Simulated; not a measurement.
Sb$_{2}$S$_{3}$ (Pnma): measured values beside static-lattice DFT from the program (plane waves, PAW), each functional on its own relaxed cell.

Basis and source of the measured values:
- gap: indirect, UV-vis, bulk at ambient condition; temperature not stated; as given in Phase transition mechanism and bandgap engineering of Sb2S3 at gigapascal pressures (2021), PMC9814834
- ΔH_f: room temperature; 298 K; as given in Amanda Wang, Ryan Kingsbury, Matthew McDermott et al., Scientific Reports (2021), doi:10.1038/s41598-021-94550-5

```json
[
 {"quantity": "gap (eV)", "measured": "1.73", "r²SCAN": "1.56"},
 {"quantity": "ΔH_f (eV/atom)", "measured": "-0.42", "r²SCAN": "-0.30"}
]
```

Where the basis is not the static lattice, differences also hold thermal and zero-point effects, which the calculations leave out.

Weakly bound layers, chains or molecules computed without a dispersion correction, so cells and soft constants are ill determined: Sb2S3, Pnma (Pearson symbol oP20). The cell was relaxed under the symmetry of its start. Spin–orbit coupling is left out wherever it is not named.

Potentials: the later of the program's two PAW sets.

The program is a plane-wave DFT code.

Formation energies count from the lowest solids of the elements computed at the same level, not from gases.
